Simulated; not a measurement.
# AlPNH (triplet): PBE, r2SCAN, PBE0, B3LYP, r2SCAN0 over vertical spin and charge gaps and displaced geometries, cc-pVDZ

How well do these functionals follow the top wave-function level for AlPNH (triplet) over vertical spin and charge gaps and displaced geometries?

The runs use an electronic-structure code, Gaussian basis; cc-pVDZ, all electrons in the functionals.

Plan: PBE, r2SCAN, PBE0, B3LYP, r2SCAN0, at charge 0, triplet; charge 0, singlet; charge 0, quintet; charge 1, doublet; charge 1, quartet; displaced geometry v1; displaced geometry v2 (not every functional at every point).

29 further runs of the same task are left out: 10 for a known fault of the program, 9 that didn't finish, 10 set aside as unsound or not needed.

## (1) What is computed

The geometry is a PBE0/def2-TZVP stationary point (not a proven minimum).

4 atoms, charge 0, spin multiplicity 3.

Atoms are counted from 1 here; the program's logs count them from 0.

Bond lengths: N1–Al2 1.630 Å, N1–H4 0.999 Å, Al2–P3 2.260 Å. Angles: Al2–N1–H4 180.0°, N1–Al2–P3 180.0°.

No dispersion term is added. B3LYP takes the VWN-RPA correlation.

The geometry shown and the zero of energy belong to the point charge 0, triplet. The yardstick, UCCSD(T), and other wave-function levels (R restricted, U unrestricted, valence and pair active spaces) come from earlier runs.

## (2) PBE, charge 0, triplet

Contents of in.yaml:

```yaml
crystal:
  periodic: [false, false, false]
  atoms:
    - {symbol: N, position_ang: [0.000000, 0.000000, 1.130338]}
    - {symbol: Al, position_ang: [0.000000, 0.000000, -0.499668]}
    - {symbol: P, position_ang: [0.000000, 0.000000, -2.759714]}
    - {symbol: H, position_ang: [0.000000, 0.000000, 2.129045]}
basis:
  gaussian: {orbitals: cc-pVDZ}
magnetization: {spin_polarized: true, initial_magnetization: 2}
hamiltonian: {xc: {name: PBE}}
output: {orbitals: {seedname: orbitals}}
```

Launch:

```sh
$ dft run in.yaml --threads 1 --pin off --events-out ev --progress --plain --max-ram 2393MiB
```

Output, shortened:

```text
Functional definition: PBE
  name "PBE"
  cite "Perdew, Burke & Ernzerhof, Phys. Rev. Lett. 77, 3865 (1996) doi:10.1103/PhysRevLett.77.3865"
  parent pbe
[...]
554 factors; integrals over basis functions are off by at most 1.3e-3 eV
[...]
mean field -17379.76209773 eV, -638.6944766658 hartree, gradient 4.4e-5 eV, S^2 2.022427; 7 other end points of the search recorded, 0 dependent functions left out
reference -17379.76213116 eV, -638.6944778944 hartree; 19, 17 occupied and 36, 38 virtual orbitals, 554 factors
Total energy: -17379.76213116 eV, -638.6944778944 hartree
```

Wall time 7 s (1 thread of Arm Neoverse V2, shared host).

From the report: ⟨S²⟩ of the determinant 2.022 (pure triplet: 2.00).

## (3) PBE, charge 0, singlet

in.yaml, as its differences from that of step 2:

```diff
@@ -9,3 +9,3 @@
   gaussian: {orbitals: cc-pVDZ}
-magnetization: {spin_polarized: true, initial_magnetization: 2}
+magnetization: {spin_polarized: true, initial_magnetization: 0}
 hamiltonian: {xc: {name: PBE}}
```

The command is unchanged.

Output, shortened:

```text
Functional definition: PBE
  name "PBE"
  cite "Perdew, Burke & Ernzerhof, Phys. Rev. Lett. 77, 3865 (1996) doi:10.1103/PhysRevLett.77.3865"
  parent pbe
[...]
554 factors; integrals over basis functions are off by at most 1.3e-3 eV
[...]
mean field -17379.49217927 eV, -638.6845573453 hartree, gradient 1.0e-5 eV, S^2 1.009280; 14 other end points of the search recorded, 0 dependent functions left out
reference -17379.49221229 eV, -638.6845585586 hartree; 18, 18 occupied and 37, 37 virtual orbitals, 554 factors
Total energy: -17379.49221229 eV, -638.6845585586 hartree
```

It took 16 s on 1 thread of Arm Neoverse V2, shared host.

From the report: ⟨S²⟩ of the determinant 1.009 (pure singlet: 0.00). The determinant is far from a pure spin state, so its energy mixes those of several spin states (harmless only where they are near-degenerate, as at dissociation).

From charge 0, triplet: +26.0 kJ/mol.

## (4) PBE, charge 0, quintet

in.yaml, as its differences from that of step 3:

```diff
@@ -9,3 +9,3 @@
   gaussian: {orbitals: cc-pVDZ}
-magnetization: {spin_polarized: true, initial_magnetization: 0}
+magnetization: {spin_polarized: true, initial_magnetization: 4}
 hamiltonian: {xc: {name: PBE}}
```

The command is unchanged.

Output, shortened:

```text
Functional definition: PBE
  name "PBE"
  cite "Perdew, Burke & Ernzerhof, Phys. Rev. Lett. 77, 3865 (1996) doi:10.1103/PhysRevLett.77.3865"
  parent pbe
[...]
554 factors; integrals over basis functions are off by at most 1.3e-3 eV
[...]
mean field -17376.43841229 eV, -638.5723334785 hartree, gradient 1.1e-5 eV, S^2 6.004091; 11 other end points of the search recorded, 0 dependent functions left out
reference -17376.43844637 eV, -638.5723347312 hartree; 20, 16 occupied and 35, 39 virtual orbitals, 554 factors
Total energy: -17376.43844637 eV, -638.5723347312 hartree
```

It took 14 s on 1 thread of Arm Neoverse V2, shared host.

From the report: ⟨S²⟩ of the determinant 6.004 (pure quintet: 6.00).

From charge 0, triplet: +320.7 kJ/mol.

## (5) PBE, charge 1, doublet

in.yaml, as its differences from that of step 4:

```diff
@@ -9,3 +9,4 @@
   gaussian: {orbitals: cc-pVDZ}
-magnetization: {spin_polarized: true, initial_magnetization: 4}
+total_charge: 1
+magnetization: {spin_polarized: true, initial_magnetization: 1}
 hamiltonian: {xc: {name: PBE}}
```

The command is unchanged.

Output, shortened:

```text
Functional definition: PBE
  name "PBE"
  cite "Perdew, Burke & Ernzerhof, Phys. Rev. Lett. 77, 3865 (1996) doi:10.1103/PhysRevLett.77.3865"
  parent pbe
[...]
554 factors; integrals over basis functions are off by at most 1.3e-3 eV
[...]
mean field -17371.15581568 eV, -638.3782016338 hartree, gradient 2.5e-5 eV, S^2 1.624472; 9 other end points of the search recorded, 0 dependent functions left out
reference -17371.15585061 eV, -638.3782029175 hartree; 18, 17 occupied and 37, 38 virtual orbitals, 554 factors
Total energy: -17371.15585061 eV, -638.3782029175 hartree
```

It took 9 s on 1 thread of Arm Neoverse V2, shared host.

From the report: ⟨S²⟩ of the determinant 1.624 (pure doublet: 0.75). The determinant is far from a pure spin state, so its energy mixes those of several spin states (harmless only where they are near-degenerate, as at dissociation).

From charge 0, triplet: +830.4 kJ/mol.

## (6) PBE, charge 1, quartet

in.yaml, as its differences from that of step 5:

```diff
@@ -10,3 +10,3 @@
 total_charge: 1
-magnetization: {spin_polarized: true, initial_magnetization: 1}
+magnetization: {spin_polarized: true, initial_magnetization: 3}
 hamiltonian: {xc: {name: PBE}}
```

Launched as before.

Output, shortened:

```text
Functional definition: PBE
  name "PBE"
  cite "Perdew, Burke & Ernzerhof, Phys. Rev. Lett. 77, 3865 (1996) doi:10.1103/PhysRevLett.77.3865"
  parent pbe
[...]
554 factors; integrals over basis functions are off by at most 1.3e-3 eV
[...]
mean field -17371.05516724 eV, -638.3745028720 hartree, gradient 3.0e-5 eV, S^2 3.758047; 5 other end points of the search recorded, 0 dependent functions left out
reference -17371.05520316 eV, -638.3745041922 hartree; 19, 16 occupied and 36, 39 virtual orbitals, 554 factors
Total energy: -17371.05520316 eV, -638.3745041922 hartree
```

Wall time 7 s (1 thread of Arm Neoverse V2, shared host).

From the report: ⟨S²⟩ of the determinant 3.758 (pure quartet: 3.75).

From charge 0, triplet: +840.1 kJ/mol.

## (7) PBE, displaced geometry v1

Contents of in.yaml:

```yaml
crystal:
  periodic: [false, false, false]
  atoms:
    - {symbol: N, position_ang: [0.002337, -0.001845, 1.152559]}
    - {symbol: Al, position_ang: [0.001504, -0.017987, -0.488601]}
    - {symbol: P, position_ang: [0.049468, 0.041323, -2.791260]}
    - {symbol: H, position_ang: [-0.053309, -0.021491, 2.127302]}
basis:
  gaussian: {orbitals: cc-pVDZ}
magnetization: {spin_polarized: true, initial_magnetization: 2}
hamiltonian: {xc: {name: PBE}}
output: {orbitals: {seedname: orbitals}}
```

Same command.

Output, shortened:

```text
Functional definition: PBE
  name "PBE"
  cite "Perdew, Burke & Ernzerhof, Phys. Rev. Lett. 77, 3865 (1996) doi:10.1103/PhysRevLett.77.3865"
  parent pbe
[...]
554 factors; integrals over basis functions are off by at most 1.2e-3 eV
[...]
mean field -17379.74122309 eV, -638.6937095370 hartree, gradient 4.8e-5 eV, S^2 2.023166; 6 other end points of the search recorded, 0 dependent functions left out
reference -17379.74125649 eV, -638.6937107644 hartree; 19, 17 occupied and 36, 38 virtual orbitals, 554 factors
Total energy: -17379.74125649 eV, -638.6937107644 hartree
```

It took 3.2 s on 1 thread of Arm Neoverse V2, shared host.

From the report: ⟨S²⟩ of the determinant 2.023 (pure triplet: 2.00).

From charge 0, triplet: +2.0 kJ/mol.

## (8) PBE, displaced geometry v2

Contents of in.yaml:

```yaml
crystal:
  periodic: [false, false, false]
  atoms:
    - {symbol: N, position_ang: [0.064568, 0.023749, 1.121179]}
    - {symbol: Al, position_ang: [-0.100306, 0.032123, -0.497233]}
    - {symbol: P, position_ang: [-0.023685, -0.000301, -2.765459]}
    - {symbol: H, position_ang: [0.059423, -0.055571, 2.141514]}
basis:
  gaussian: {orbitals: cc-pVDZ}
magnetization: {spin_polarized: true, initial_magnetization: 2}
hamiltonian: {xc: {name: PBE}}
output: {orbitals: {seedname: orbitals}}
```

Launched as before.

Output, shortened:

```text
Functional definition: PBE
  name "PBE"
  cite "Perdew, Burke & Ernzerhof, Phys. Rev. Lett. 77, 3865 (1996) doi:10.1103/PhysRevLett.77.3865"
  parent pbe
[...]
554 factors; integrals over basis functions are off by at most 1.4e-3 eV
[...]
mean field -17379.75342473 eV, -638.6941579387 hartree, gradient 4.1e-5 eV, S^2 2.022469; 6 other end points of the search recorded, 0 dependent functions left out
reference -17379.75345843 eV, -638.6941591772 hartree; 19, 17 occupied and 36, 38 virtual orbitals, 554 factors
Total energy: -17379.75345843 eV, -638.6941591772 hartree
```

Run time: 3 s. Hardware: 1 thread of Arm Neoverse V2, shared host.

From the report: ⟨S²⟩ of the determinant 2.022 (pure triplet: 2.00).

From charge 0, triplet: +0.8 kJ/mol.

## (9) r2SCAN, charge 0, triplet

Contents of in.yaml:

```yaml
crystal:
  periodic: [false, false, false]
  atoms:
    - {symbol: N, position_ang: [0.000000, 0.000000, 1.130338]}
    - {symbol: Al, position_ang: [0.000000, 0.000000, -0.499668]}
    - {symbol: P, position_ang: [0.000000, 0.000000, -2.759714]}
    - {symbol: H, position_ang: [0.000000, 0.000000, 2.129045]}
basis:
  gaussian: {orbitals: cc-pVDZ}
magnetization: {spin_polarized: true, initial_magnetization: 2}
hamiltonian: {xc: {name: r2SCAN}}
output: {forces: true}
```

Same command.

Output:

```text
Functional definition: r2SCAN
  name "r2SCAN"
  cite "Furness, Kaplan, Ning, Perdew & Sun, J. Phys. Chem. Lett. 11, 8208 (2020) doi:10.1021/acs.jpclett.0c02405"
  cite "Furness, Kaplan, Ning, Perdew & Sun, J. Phys. Chem. Lett. 11, 9248 (2020) doi:10.1021/acs.jpclett.0c03077"
  parent r2scan
  parameter k0 = 0.174
  parameter k1 = 0.065
  parameter a1 = 4.9479
  exchange = r2scan_x(k0 = k0, k1 = k1, a1 = a1)
  correlation = r2scan_c
554 factors; integrals over basis functions are off by at most 1.3e-3 eV
mean field evaluation 1: about -17373.2110 eV, gradient 5.3e1 eV
mean field evaluation 2: about -17222.8245 eV, gradient 1.2e2 eV
mean field evaluation 4: about -17353.8227 eV, gradient 5.5e1 eV
mean field evaluation 8: about -17387.2187 eV, gradient 5.5e-1 eV
mean field evaluation 16: about -17387.2205 eV, gradient 2.7e-3 eV
mean field evaluation 32: about -17386.3451 eV, gradient 1.7e0 eV
mean field evaluation 64: about -17386.2939 eV, gradient 7.0e0 eV
mean field -17387.22053832 eV, -638.9685693019 hartree, gradient 9.7e-6 eV, S^2 2.057636; 6 other end points of the search recorded, 0 dependent functions left out
the calculation of the forces begins
reference -17387.22055083 eV, -638.9685697615 hartree; 19, 17 occupied and 36, 38 virtual orbitals, 554 factors
Total energy: -17387.22055083 eV, -638.9685697615 hartree
Atom 0 at     0.000000     0.000000     1.130338 Å, force     0.000000    -0.000000     0.868251 eV/Å
Atom 1 at     0.000000     0.000000    -0.499668 Å, force     0.000000    -0.000000    -1.340180 eV/Å
Atom 2 at     0.000000     0.000000    -2.759714 Å, force    -0.000000     0.000000     0.015424 eV/Å
Atom 3 at     0.000000     0.000000     2.129045 Å, force    -0.000000     0.000000     0.456505 eV/Å
Dipole moment:     0.000000    -0.000000    -0.034806 e Å
```

Run time: 15 s. Hardware: 1 thread of Arm Neoverse V2, shared host.

From the report: ⟨S²⟩ of the determinant 2.058 (pure triplet: 2.00).

## (10) r2SCAN, charge 0, singlet

in.yaml, as its differences from that of step 9:

```diff
@@ -9,4 +9,3 @@
   gaussian: {orbitals: cc-pVDZ}
-magnetization: {spin_polarized: true, initial_magnetization: 2}
+magnetization: {spin_polarized: true, initial_magnetization: 0}
 hamiltonian: {xc: {name: r2SCAN}}
-output: {forces: true}
```

The command is unchanged.

Output, shortened:

```text
Functional definition: r2SCAN
  name "r2SCAN"
  cite "Furness, Kaplan, Ning, Perdew & Sun, J. Phys. Chem. Lett. 11, 8208 (2020) doi:10.1021/acs.jpclett.0c02405"
  cite "Furness, Kaplan, Ning, Perdew & Sun, J. Phys. Chem. Lett. 11, 9248 (2020) doi:10.1021/acs.jpclett.0c03077"
  parent r2scan
[...]
554 factors; integrals over basis functions are off by at most 1.3e-3 eV
[...]
mean field -17386.93241578 eV, -638.9579809937 hartree, gradient 2.7e-6 eV, S^2 1.024005; 8 other end points of the search recorded, 0 dependent functions left out
reference -17386.93242806 eV, -638.9579814451 hartree; 18, 18 occupied and 37, 37 virtual orbitals, 554 factors
Total energy: -17386.93242806 eV, -638.9579814451 hartree
```

Wall time 47 s (1 thread of Arm Neoverse V2, shared host).

From the report: ⟨S²⟩ of the determinant 1.024 (pure singlet: 0.00). The determinant is far from a pure spin state, so its energy mixes those of several spin states (harmless only where they are near-degenerate, as at dissociation).

From charge 0, triplet: +27.8 kJ/mol.

## (11) r2SCAN, charge 0, quintet

in.yaml, as its differences from that of step 10:

```diff
@@ -9,3 +9,3 @@
   gaussian: {orbitals: cc-pVDZ}
-magnetization: {spin_polarized: true, initial_magnetization: 0}
+magnetization: {spin_polarized: true, initial_magnetization: 4}
 hamiltonian: {xc: {name: r2SCAN}}
```

The command is unchanged.

Output, shortened:

```text
Functional definition: r2SCAN
  name "r2SCAN"
  cite "Furness, Kaplan, Ning, Perdew & Sun, J. Phys. Chem. Lett. 11, 8208 (2020) doi:10.1021/acs.jpclett.0c02405"
  cite "Furness, Kaplan, Ning, Perdew & Sun, J. Phys. Chem. Lett. 11, 9248 (2020) doi:10.1021/acs.jpclett.0c03077"
  parent r2scan
[...]
554 factors; integrals over basis functions are off by at most 1.3e-3 eV
[...]
mean field -17384.09140359 eV, -638.8535757217 hartree, gradient 1.3e-5 eV, S^2 6.009684; 15 other end points of the search recorded, 0 dependent functions left out
reference -17384.09141596 eV, -638.8535761760 hartree; 20, 16 occupied and 35, 39 virtual orbitals, 554 factors
Total energy: -17384.09141596 eV, -638.8535761760 hartree
```

Run time: 40 s. Hardware: 1 thread of Arm Neoverse V2, shared host.

From the report: ⟨S²⟩ of the determinant 6.010 (pure quintet: 6.00).

From charge 0, triplet: +301.9 kJ/mol.

## (12) r2SCAN, charge 1, doublet

in.yaml, as its differences from that of step 11:

```diff
@@ -9,3 +9,4 @@
   gaussian: {orbitals: cc-pVDZ}
-magnetization: {spin_polarized: true, initial_magnetization: 4}
+total_charge: 1
+magnetization: {spin_polarized: true, initial_magnetization: 1}
 hamiltonian: {xc: {name: r2SCAN}}
```

Same command.

Output, shortened:

```text
Functional definition: r2SCAN
  name "r2SCAN"
  cite "Furness, Kaplan, Ning, Perdew & Sun, J. Phys. Chem. Lett. 11, 8208 (2020) doi:10.1021/acs.jpclett.0c02405"
  cite "Furness, Kaplan, Ning, Perdew & Sun, J. Phys. Chem. Lett. 11, 9248 (2020) doi:10.1021/acs.jpclett.0c03077"
  parent r2scan
[...]
554 factors; integrals over basis functions are off by at most 1.3e-3 eV
[...]
mean field -17378.77883384 eV, -638.6583423841 hartree, gradient 7.7e-6 eV, S^2 1.711440; 9 other end points of the search recorded, 0 dependent functions left out
reference -17378.77884766 eV, -638.6583428922 hartree; 18, 17 occupied and 37, 38 virtual orbitals, 554 factors
Total energy: -17378.77884766 eV, -638.6583428922 hartree
```

It took 33 s on 1 thread of Arm Neoverse V2, shared host.

From the report: ⟨S²⟩ of the determinant 1.711 (pure doublet: 0.75). The determinant is far from a pure spin state, so its energy mixes those of several spin states (harmless only where they are near-degenerate, as at dissociation).

From charge 0, triplet: +814.5 kJ/mol.

## (13) r2SCAN, charge 1, quartet

in.yaml, as its differences from that of step 12:

```diff
@@ -10,3 +10,3 @@
 total_charge: 1
-magnetization: {spin_polarized: true, initial_magnetization: 1}
+magnetization: {spin_polarized: true, initial_magnetization: 3}
 hamiltonian: {xc: {name: r2SCAN}}
```

The command is unchanged.

Output, shortened:

```text
Functional definition: r2SCAN
  name "r2SCAN"
  cite "Furness, Kaplan, Ning, Perdew & Sun, J. Phys. Chem. Lett. 11, 8208 (2020) doi:10.1021/acs.jpclett.0c02405"
  cite "Furness, Kaplan, Ning, Perdew & Sun, J. Phys. Chem. Lett. 11, 9248 (2020) doi:10.1021/acs.jpclett.0c03077"
  parent r2scan
[...]
554 factors; integrals over basis functions are off by at most 1.3e-3 eV
[...]
mean field -17378.72978652 eV, -638.6565399286 hartree, gradient 7.4e-5 eV, S^2 3.765255; 4 other end points of the search recorded, 0 dependent functions left out
reference -17378.72980027 eV, -638.6565404339 hartree; 19, 16 occupied and 36, 39 virtual orbitals, 554 factors
Total energy: -17378.72980027 eV, -638.6565404339 hartree
```

It took 15 s on 1 thread of Arm Neoverse V2, shared host.

From the report: ⟨S²⟩ of the determinant 3.765 (pure quartet: 3.75).

From charge 0, triplet: +819.2 kJ/mol.

## (14) r2SCAN, displaced geometry v1

Contents of in.yaml:

```yaml
crystal:
  periodic: [false, false, false]
  atoms:
    - {symbol: N, position_ang: [0.002337, -0.001845, 1.152559]}
    - {symbol: Al, position_ang: [0.001504, -0.017987, -0.488601]}
    - {symbol: P, position_ang: [0.049468, 0.041323, -2.791260]}
    - {symbol: H, position_ang: [-0.053309, -0.021491, 2.127302]}
basis:
  gaussian: {orbitals: cc-pVDZ}
magnetization: {spin_polarized: true, initial_magnetization: 2}
hamiltonian: {xc: {name: r2SCAN}}
```

The command is unchanged.

Output, shortened:

```text
Functional definition: r2SCAN
  name "r2SCAN"
  cite "Furness, Kaplan, Ning, Perdew & Sun, J. Phys. Chem. Lett. 11, 8208 (2020) doi:10.1021/acs.jpclett.0c02405"
  cite "Furness, Kaplan, Ning, Perdew & Sun, J. Phys. Chem. Lett. 11, 9248 (2020) doi:10.1021/acs.jpclett.0c03077"
  parent r2scan
[...]
554 factors; integrals over basis functions are off by at most 1.2e-3 eV
[...]
mean field -17387.19693303 eV, -638.9677018236 hartree, gradient 5.3e-6 eV, S^2 2.059867; 8 other end points of the search recorded, 0 dependent functions left out
reference -17387.19694553 eV, -638.9677022828 hartree; 19, 17 occupied and 36, 38 virtual orbitals, 554 factors
Total energy: -17387.19694553 eV, -638.9677022828 hartree
```

Run time: 8.5 s. Hardware: 1 thread of Arm Neoverse V2, shared host.

From the report: ⟨S²⟩ of the determinant 2.060 (pure triplet: 2.00).

From charge 0, triplet: +2.3 kJ/mol.

## (15) r2SCAN, displaced geometry v2

Contents of in.yaml:

```yaml
crystal:
  periodic: [false, false, false]
  atoms:
    - {symbol: N, position_ang: [0.064568, 0.023749, 1.121179]}
    - {symbol: Al, position_ang: [-0.100306, 0.032123, -0.497233]}
    - {symbol: P, position_ang: [-0.023685, -0.000301, -2.765459]}
    - {symbol: H, position_ang: [0.059423, -0.055571, 2.141514]}
basis:
  gaussian: {orbitals: cc-pVDZ}
magnetization: {spin_polarized: true, initial_magnetization: 2}
hamiltonian: {xc: {name: r2SCAN}}
```

Same command.

Output, shortened:

```text
Functional definition: r2SCAN
  name "r2SCAN"
  cite "Furness, Kaplan, Ning, Perdew & Sun, J. Phys. Chem. Lett. 11, 8208 (2020) doi:10.1021/acs.jpclett.0c02405"
  cite "Furness, Kaplan, Ning, Perdew & Sun, J. Phys. Chem. Lett. 11, 9248 (2020) doi:10.1021/acs.jpclett.0c03077"
  parent r2scan
[...]
554 factors; integrals over basis functions are off by at most 1.4e-3 eV
[...]
mean field -17387.20546365 eV, -638.9680153179 hartree, gradient 2.9e-5 eV, S^2 2.058106; 6 other end points of the search recorded, 0 dependent functions left out
reference -17387.20547629 eV, -638.9680157823 hartree; 19, 17 occupied and 36, 38 virtual orbitals, 554 factors
Total energy: -17387.20547629 eV, -638.9680157823 hartree
```

Wall time 7.5 s (1 thread of Arm Neoverse V2, shared host).

From the report: ⟨S²⟩ of the determinant 2.058 (pure triplet: 2.00).

From charge 0, triplet: +1.5 kJ/mol.

[end of part 1 of 3]
